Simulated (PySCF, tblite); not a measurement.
# 1-propanol: a rotation path, then NMR shifts and spin-spin couplings on frames

Aim: move 1-propanol (`CCCO`) away from its starting geometry and see how NMR shifts and spin-spin couplings follow the geometry.

Programs: tblite 0.8.0 and PySCF 2.14.0, with density-fitted response routines of our own. Each step states its level of theory. These are calculated values for one molecule in the gas phase, unless marked as measured. Atoms count from 0, in the outputs and in this text.

**What is known from experiment.**

The rotational constants of the Aa conformer, in which both the CCCO chain and the hydroxyl group are anti, are $A = 26401.4765 \pm 0.0025$ MHz, $B = 3802.15318 \pm 0.00036$ MHz and $C = 3549.45833 \pm 0.00049$ MHz in the ground state, from a fit of rotational spectra with Watson's A-reduced Hamiltonian in representation I$^r$ [1]. They include zero-point vibrational averaging, which typically puts such constants below those of the equilibrium structure by roughly 1 %, far more than the fitted uncertainties.

The dipole moment of the same conformer was measured through the Stark effect in a supersonic expansion, with a cavity Fourier transform microwave spectrometer; the components are $|\mu_a| = 0.3589 \pm 0.0007$ D and $|\mu_b| = 1.2820 \pm 0.0013$ D, with $\mu_c$ zero, and the total is $1.3312 \pm 0.0013$ D [1]. For the Ga conformer, with a gauche chain, a total of $1.4145 \pm 0.0017$ D is quoted from earlier Stark work [1]. The difference of 0.083 D is one between conformers, so each total needs a calculation at its own geometry.

Sources

[1] "Electric Dipole Moments from Stark Effect in Supersonic Expansion: n-Propanol, n-Butanol, and n-Butyl Cyanide" (2023, doi:10.3390/molecules28041692)

This is context; the session makes no direct comparison.

## (1) Starting geometry

12 atoms, charge 0, multiplicity 1; geometry from: GFN2-xTB.

Bonds of the start (Å): C0–C1 1.52, C1–C2 1.53, C2–O3 1.41, C0–H4 1.09, C0–H5 1.09, C0–H6 1.09, C1–H7 1.09, C1–H8 1.09, C2–H9 1.10, C2–H10 1.09, O3–H11 0.96.

## (2) The rotation path with GFN2-xTB

What the job is given:

```
{"job": {"kind": "neb", "xc": "GFN2-xTB", "basis": "xTB", "atoms": [0, 1, 2, 3], "turn": 120}, "charge": 0, "multiplicity": 1}
C     -1.523407     0.009341     0.098320
C     -0.145848     0.097353    -0.544508
C      0.962582    -0.242131     0.452407
O      2.247833    -0.196129    -0.121347
H     -1.707140    -0.996673     0.468204
H     -1.598567     0.701535     0.934528
H     -2.296094     0.257833    -0.625021
H     -0.082892    -0.592303    -1.388644
H      0.015632     1.109862    -0.927059
H      0.903222     0.438136     1.315867
H      0.842690    -1.266025     0.814198
H      2.383187     0.678516    -0.502974
```

Level: GFN2-xTB climbing-image nudged elastic band, gas phase.

Command:

```
$ OMP_NUM_THREADS=1 python probes_run.py task.json out
```

This one command runs all jobs of the session in turn.

What it wrote:

```text
image   E - E0 / eV
  0      -0.0000
  1       0.0156
  2       0.0504
  3       0.0855
  4       0.1012
  5       0.0890
  6       0.0567
  7       0.0246
  8       0.0124
```

The final band, with the dihedral C0–C1–C2–O3:

```csv
image,dihedral (°),energy (eV),energy (kcal/mol)
0,179,0.000,0.0
1,193,0.016,0.4
2,207,0.050,1.2
3,221,0.085,2.0
4,236,0.101,2.3
5,250,0.089,2.1
6,265,0.057,1.3
7,279,0.025,0.6
8,293,0.012,0.3
```

## (3) Shielding tensors: image 0, PBE0/pcSseg-1

What the job is given:

```
{"job": {"kind": "nmr", "xc": "PBE0", "basis": "pcSseg-1", "pop": false}, "charge": 0, "multiplicity": 1}
C     -1.523400     0.009300     0.098300
C     -0.145800     0.097400    -0.544500
C      0.962600    -0.242100     0.452400
O      2.247800    -0.196100    -0.121300
H     -1.707100    -0.996700     0.468200
H     -1.598600     0.701500     0.934500
H     -2.296100     0.257800    -0.625000
H     -0.082900    -0.592300    -1.388600
H      0.015600     1.109900    -0.927100
H      0.903200     0.438100     1.315900
H      0.842700    -1.266000     0.814200
H      2.383200     0.678500    -0.503000
```

Method: GIAO PBE0/pcSseg-1 NMR shielding, non-relativistic, gas phase.

What it wrote:

```text
coarse grid: 9304 points
cycle   1  E = -193.9891680687  dE =  2.630e-01  |g| = 6.241e-01  |ddm| = 2.755e+00
cycle   2  E = -193.9406452639  dE =  4.852e-02  |g| = 8.267e-01  |ddm| = 1.114e+00
cycle   3  E = -194.0645393922  dE = -1.239e-01  |g| = 6.557e-02  |ddm| = 6.871e-01
cycle   4  E = -194.0652558122  dE = -7.164e-04  |g| = 2.848e-02  |ddm| = 6.194e-02
cycle   5  E = -194.0654464839  dE = -1.907e-04  |g| = 3.348e-03  |ddm| = 2.421e-02
cycle   6  E = -194.0654487732  dE = -2.289e-06  |g| = 7.224e-04  |ddm| = 2.836e-03
final grid: 87808 points
cycle   7  E = -194.0995886169  dE = -2.511e-05  |g| = 9.043e-03  |ddm| = 1.868e-02
cycle   8  E = -194.0995755166  dE =  1.310e-05  |g| = 1.220e-02  |ddm| = 1.458e-02
cycle   9  E = -194.0996062459  dE = -3.073e-05  |g| = 9.301e-04  |ddm| = 8.525e-03
cycle  10  E = -194.0996064113  dE = -1.654e-07  |g| = 1.341e-04  |ddm| = 7.668e-04
cycle  11  E = -194.0996064150  dE = -3.697e-09  |g| = 2.639e-05  |ddm| = 1.230e-04
cycle  12  E = -194.0996064151  dE = -1.461e-10  |g| = 8.942e-06  |ddm| = 2.689e-05
converged SCF energy = -194.0996064151

GIAO shielding tensors (ppm)
atom      isotropic    diamagn.    paramagn.     s11        s22        s33       span
  0 C      175.445     247.661     -72.215    168.446    169.830    188.059     19.613
  1 C      154.239     248.705     -94.467    136.851    155.446    170.419     33.568
  2 C      116.094     244.377    -128.282     82.908    106.587    158.788     75.880
  3 O      289.174     386.788     -97.613    247.850    291.171    328.502     80.652
  4 H       30.940      30.092       0.848     26.696     28.940     37.183     10.486
  5 H       30.933      30.283       0.650     26.815     29.009     36.974     10.159
  6 H       30.531      29.145       1.386     26.195     27.896     37.503     11.308
  7 H       29.926      31.190      -1.264     26.235     29.057     34.485      8.250
  8 H       30.489      32.004      -1.515     26.682     29.890     34.895      8.213
  9 H       27.853      30.570      -2.717     22.947     28.999     31.613      8.666
 10 H       28.024      29.860      -1.836     23.750     29.039     31.281      7.531
 11 H       31.725      31.863      -0.138     23.366     29.604     42.206     18.840
```

Run time: 7.4 s. Hardware: 1 thread, shared host.

Shifts follow as δ = σ(reference) − σ, with reference shieldings (ppm) from runs at the same level and on the same kind of geometry: 1H TMS 31.72, 13C TMS 186.9, 17O H2O 336.1. The references are single molecules in the gas phase, so shifts against H2O, NH3, PH3, H3PO4 or CFCl3 are not on the usual liquid scales and can be off by tens of ppm. Each atom is listed at this fixed geometry, with no averaging over motion; a spectrum would average atoms that exchange fast.

```csv
atoms,environment,σ (ppm),δ (ppm)
C2,sp3 CH2 bonded to O,116.1,70.8
C1,sp3 CH2,154.2,32.7
C0,methyl carbon,175.4,11.5
H9,hydrogen on an sp3 CH2 bonded to O,27.85,3.86
H10,hydrogen on an sp3 CH2 bonded to O,28.02,3.69
H7,hydrogen on an sp3 CH2,29.93,1.79
H8,hydrogen on an sp3 CH2,30.49,1.23
H6,hydrogen on a methyl carbon,30.53,1.19
H5,hydrogen on a methyl carbon,30.93,0.78
H4,hydrogen on a methyl carbon,30.94,0.78
H11,hydrogen on an alcohol oxygen,31.73,-0.01
O3,alcohol oxygen,289.2,46.9
```

The fields below are evaluated on a grid from the run's orbitals.

Frontier orbitals at PBE0/pcSseg-1, with the share of their density that lies nearest to each atom:

```csv
orbital,energy (eV),lies on
HOMO,-7.65,"O3 62 %; H9 11 %; C1, C2 about 7 % each"
LUMO,1.43,H11 29 %; H8 20 %; H9 13 %
```

ELF in a plane through or near 5 of the atoms.

Ten even steps from ' ' (0.00) to '@' (1.00):
```
                                                        
                                                        
                                                        
                                                        
                      ....                              
                  ..--++==::      ::----..              
          ::::..  ::++####--    ..**####++..            
        --**##**----====++--    --%%%%%%**::            
      ..==%%%%%%**++..==::==::::==##%%%%++..            
      ..==##%%++++%%==::**%%**####....++++--..          
        ::++##====**==**%%==::##@@::::%%@@@@%%::        
          --**%%##==..::++..**--##**##@@@@@@@@++        
          ::++####::  ..==++--====--**@@@@@@@@++        
          ..--++==    ..==****==::  ::@@@@@@@@::        
                      ..::====::      --**++::          
                        ......                          
                                                        
                                                        
                                                        
                                                        
```
The map spans 10.0 Å across and 7.8 Å up, centred on the molecule. Atoms in the plane (x, y in Å): C0 (1.5, 0.1), C1 (0.1, -0.5), C2 (-1.0, 0.5), O3 (-2.2, 0.0), H6 (2.3, -0.7).

On the surface of density 0.002 e/bohr³ the electrostatic potential runs from -1.71 V near O3 to 1.91 V near H11.

## (4) Spin-spin couplings: image 0, B3LYP/pcJ-1

The job, as its differences from that of step 3:

```diff
@@ -1,2 +1,2 @@
-{"job": {"kind": "nmr", "xc": "PBE0", "basis": "pcSseg-1", "pop": false}, "charge": 0, "multiplicity": 1}
+{"job": {"kind": "j", "xc": "B3LYP", "basis": "pcJ-1"}, "charge": 0, "multiplicity": 1}
 C     -1.523400     0.009300     0.098300
```

Method: B3LYP/pcJ-1 indirect spin-spin coupling, non-relativistic, gas phase.

What it wrote:

```text
coarse grid: 9304 points
cycle   1  E = -194.2317512973  dE =  2.261e-01  |g| = 7.060e-01  |ddm| = 2.422e+00
cycle   2  E = -194.1399178083  dE =  9.183e-02  |g| = 1.017e+00  |ddm| = 1.350e+00
cycle   3  E = -194.3260153922  dE = -1.861e-01  |g| = 8.375e-02  |ddm| = 8.716e-01
cycle   4  E = -194.3270214998  dE = -1.006e-03  |g| = 4.406e-02  |ddm| = 8.194e-02
cycle   5  E = -194.3274632569  dE = -4.418e-04  |g| = 4.513e-03  |ddm| = 3.455e-02
cycle   6  E = -194.3274670815  dE = -3.825e-06  |g| = 9.148e-04  |ddm| = 3.611e-03
final grid: 87808 points
cycle   7  E = -194.3695159096  dE = -1.053e-04  |g| = 6.071e-03  |ddm| = 1.584e-02
cycle   8  E = -194.3695106846  dE =  5.225e-06  |g| = 7.518e-03  |ddm| = 9.414e-03
cycle   9  E = -194.3695240983  dE = -1.341e-05  |g| = 7.720e-04  |ddm| = 5.567e-03
cycle  10  E = -194.3695241434  dE = -4.511e-08  |g| = 5.930e-04  |ddm| = 9.380e-04
cycle  11  E = -194.3695242017  dE = -5.829e-08  |g| = 2.865e-05  |ddm| = 3.848e-04
cycle  12  E = -194.3695242019  dE = -1.519e-10  |g| = 1.114e-05  |ddm| = 3.014e-05
converged SCF energy = -194.3695242019

Indirect spin-spin couplings (Hz)
  i      j    bonds     total        FC       PSO       DSO        SD
  0 C    1 C    1     32.974    33.018    -0.212     0.168         -
  0 C    2 C    2      1.841     1.978    -0.151     0.014         -
  0 C    3 O    3     -0.696    -0.945     0.205     0.045         -
  0 C    4 H    1    131.831   129.982     1.247     0.602         -
  0 C    5 H    1    130.716   128.846     1.267     0.603         -
  0 C    6 H    1    133.375   131.548     1.254     0.573         -
  0 C    7 H    2     -3.521    -3.528     0.240    -0.233         -
  0 C    8 H    2     -3.836    -3.850     0.237    -0.222         -
  0 C    9 H    3      1.491     1.483    -0.000     0.009         -
  0 C   10 H    3      1.531     1.526     0.018    -0.013         -
  0 C   11 H    4     -0.520    -0.468     0.239    -0.292         -
  1 C    2 C    1     35.091    35.693    -0.821     0.219         -
  1 C    3 O    2      0.461    -0.251     0.697     0.014         -
  1 C    4 H    2     -3.694    -3.751     0.255    -0.199         -
  1 C    5 H    2     -4.056    -4.108     0.252    -0.200         -
  1 C    6 H    2     -3.182    -3.204     0.235    -0.213         -
  1 C    7 H    1    135.706   134.005     0.858     0.843         -
  1 C    8 H    1    130.689   128.804     1.029     0.856         -
  1 C    9 H    2      0.661     0.772     0.022    -0.133         -
  1 C   10 H    2     -1.983    -1.895     0.055    -0.143         -
  1 C   11 H    3      1.193     1.113     0.070     0.009         -
  2 C    3 O    1     20.244    21.213    -0.877    -0.092         -
  2 C    4 H    3      3.235     3.221    -0.048     0.062         -
  2 C    5 H    3      3.219     3.209    -0.052     0.063         -
  2 C    6 H    3     14.879    14.875     0.413    -0.408         -
  2 C    7 H    2     -5.217    -5.123     0.000    -0.094         -
  2 C    8 H    2     -4.826    -4.727    -0.003    -0.097         -
  2 C    9 H    1    142.188   141.124     0.112     0.952         -
  2 C   10 H    1    149.323   148.358     0.019     0.946         -
  2 C   11 H    2     -2.598    -2.758     0.750    -0.590         -
  3 O    4 H    4      0.181     0.093    -0.059     0.148         -
  3 O    5 H    4      0.282     0.213    -0.087     0.156         -
  3 O    6 H    4     -0.309    -0.343    -0.151     0.185         -
  3 O    7 H    3     -0.513    -0.578     0.030     0.035         -
  3 O    8 H    3     -1.523    -1.345    -0.242     0.063         -
  3 O    9 H    2     -2.948    -2.553    -0.597     0.201         -
  3 O   10 H    2    -14.728   -14.058    -0.786     0.115         -
  3 O   11 H    1    -70.529   -57.382   -12.835    -0.312         -
  4 H    5 H    2    -12.835   -12.929     2.814    -2.721         -
  4 H    6 H    2    -13.677   -13.759     2.901    -2.819         -
  4 H    7 H    3      4.156     4.267     0.463    -0.574         -
  4 H    8 H    3     15.385    15.489     2.818    -2.922         -
  4 H    9 H    4     -0.311    -0.224     0.433    -0.520         -
  4 H   10 H    4     -0.222    -0.265    -1.195     1.238         -
  5 H    6 H    2    -13.644   -13.730     2.895    -2.809         -
  5 H    7 H    3     15.718    15.823     2.827    -2.932         -
  5 H    8 H    3      4.070     4.177     0.453    -0.561         -
  5 H    9 H    4     -0.220    -0.273    -1.278     1.331         -
  5 H   10 H    4     -0.343    -0.249     0.512    -0.605         -
  6 H    7 H    3      3.860     3.984     0.450    -0.575         -
  6 H    8 H    3      3.980     4.099     0.413    -0.533         -
  6 H    9 H    4     -0.528    -0.457     1.477    -1.549         -
  6 H   10 H    4     -0.509    -0.434     1.479    -1.554         -
  6 H   11 H    5     -0.207    -0.134     0.954    -1.028         -
  7 H    8 H    2    -12.006   -12.177     2.363    -2.192         -
  7 H    9 H    3     12.318    12.461     2.742    -2.886         -
  7 H   10 H    3      4.938     5.015     0.292    -0.370         -
  7 H   11 H    4     -0.369    -0.202     0.516    -0.683         -
  8 H    9 H    3      4.637     4.728     0.358    -0.450         -
  8 H   10 H    3     12.668    12.821     2.746    -2.899         -
  9 H   10 H    2    -10.935   -10.974     2.175    -2.136         -
  9 H   11 H    3      1.000     1.207     1.000    -1.207         -
 10 H   11 H    3     16.797    16.904     4.573    -4.679         -
```

Wall time 15 s (1 thread, shared host).

A choice of the couplings up to four bonds, sorted by the number of bonds; isotopes 13C, 1H, 17O:

```csv
pair,bonds,J (Hz),Fermi contact (Hz),dihedral (°)
C2–H10,1,149.3,148.4,–
C2–H9,1,142.2,141.1,–
C1–H7,1,135.7,134.0,–
C0–H6,1,133.4,131.5,–
C0–H4,1,131.8,130.0,–
C0–H5,1,130.7,128.8,–
C1–H8,1,130.7,128.8,–
O3–H11,1,-70.5,-57.4,–
C1–C2,1,35.1,35.7,–
O3–H10,2,-14.7,-14.1,–
H4–H6,2,-13.7,-13.8,–
H5–H6,2,-13.6,-13.7,–
H4–H5,2,-12.8,-12.9,–
H7–H8,2,-12.0,-12.2,–
H9–H10,2,-10.9,-11.0,–
C2–H7,2,-5.2,-5.1,–
C2–H8,2,-4.8,-4.7,–
C1–H5,2,-4.1,-4.1,–
H10–H11,3,16.8,16.9,177
H5–H7,3,15.7,15.8,-179
H4–H8,3,15.4,15.5,179
C2–H6,3,14.9,14.9,180
H8–H10,3,12.7,12.8,-178
H7–H9,3,12.3,12.5,-179
H7–H10,3,4.9,5.0,-60
H8–H9,3,4.6,4.7,63
H4–H7,3,4.2,4.3,61
```

The spin-dipole term was not solved, so all couplings lack that part.

The response was solved for the nuclei of C, H alone, so couplings that need other nuclei can be missing.

Quadrupole couplings from the field gradients of the same density:

```csv
atom,isotope,eQq/h (MHz),η
O3,17O,11.8,0.93
```

## (5) NMR shieldings: image 2, PBE0/pcSseg-1

What the job is given:

```
{"job": {"kind": "nmr", "xc": "PBE0", "basis": "pcSseg-1", "pop": false}, "charge": 0, "multiplicity": 1}
C     -1.490400     0.117300     0.115800
C     -0.152000    -0.041900    -0.593300
C      0.978300    -0.356400     0.396700
O      2.242000     0.069300    -0.055600
H     -1.746800    -0.794900     0.649300
H     -1.444700     0.930900     0.836600
H     -2.279100     0.338500    -0.598900
H     -0.221400    -0.833400    -1.341100
H      0.093200     0.883000    -1.123600
H      0.755200     0.104800     1.371100
H      1.070600    -1.433700     0.546900
H      2.196300     1.016000    -0.229900
```

Level: GIAO PBE0/pcSseg-1 NMR shielding, non-relativistic, gas phase.

What it wrote:

```text
coarse grid: 9304 points
cycle   1  E = -193.9853766589  dE =  2.628e-01  |g| = 6.260e-01  |ddm| = 2.751e+00
cycle   2  E = -193.9368741460  dE =  4.850e-02  |g| = 8.285e-01  |ddm| = 1.074e+00
cycle   3  E = -194.0611730732  dE = -1.243e-01  |g| = 6.575e-02  |ddm| = 6.581e-01
cycle   4  E = -194.0618982251  dE = -7.252e-04  |g| = 2.821e-02  |ddm| = 6.238e-02
cycle   5  E = -194.0620851991  dE = -1.870e-04  |g| = 3.579e-03  |ddm| = 2.389e-02
cycle   6  E = -194.0620878412  dE = -2.642e-06  |g| = 7.577e-04  |ddm| = 3.147e-03
final grid: 87808 points
cycle   7  E = -194.0966574663  dE = -2.405e-05  |g| = 9.097e-03  |ddm| = 1.963e-02
cycle   8  E = -194.0966442060  dE =  1.326e-05  |g| = 1.229e-02  |ddm| = 1.466e-02
cycle   9  E = -194.0966752766  dE = -3.107e-05  |g| = 9.235e-04  |ddm| = 8.458e-03
cycle  10  E = -194.0966754403  dE = -1.637e-07  |g| = 1.452e-04  |ddm| = 7.605e-04
cycle  11  E = -194.0966754446  dE = -4.258e-09  |g| = 2.743e-05  |ddm| = 1.316e-04
cycle  12  E = -194.0966754447  dE = -1.581e-10  |g| = 8.910e-06  |ddm| = 2.678e-05
converged SCF energy = -194.0966754447

GIAO shielding tensors (ppm)
atom      isotropic    diamagn.    paramagn.     s11        s22        s33       span
  0 C      173.438     247.950     -74.512    160.196    173.962    186.157     25.961
  1 C      153.573     248.258     -94.685    127.984    160.070    172.666     44.683
  2 C      116.094     244.509    -128.415     82.062    108.956    157.265     75.204
  3 O      282.624     386.654    -104.030    227.183    281.175    339.514    112.331
  4 H       30.994      30.158       0.836     26.840     28.957     37.186     10.346
  5 H       30.912      30.581       0.330     26.915     29.157     36.664      9.749
  6 H       30.599      29.243       1.356     26.213     27.913     37.672     11.460
  7 H       29.542      30.904      -1.362     25.993     28.478     34.155      8.162
  8 H       30.754      32.163      -1.409     26.684     30.443     35.134      8.450
  9 H       28.114      30.852      -2.738     22.912     29.368     32.062      9.151
 10 H       27.711      29.535      -1.824     24.020     28.117     30.996      6.976
 11 H       31.902      32.119      -0.217     23.464     30.452     41.790     18.326
```

Run time: 4.9 s. Hardware: 1 thread, shared host.

This run: δ C2 70.8, C1 33.4, C0 13.5, O3 53.5, H10 4.01, H9 3.60 ppm.

(Part 1 of 3 ends here.)
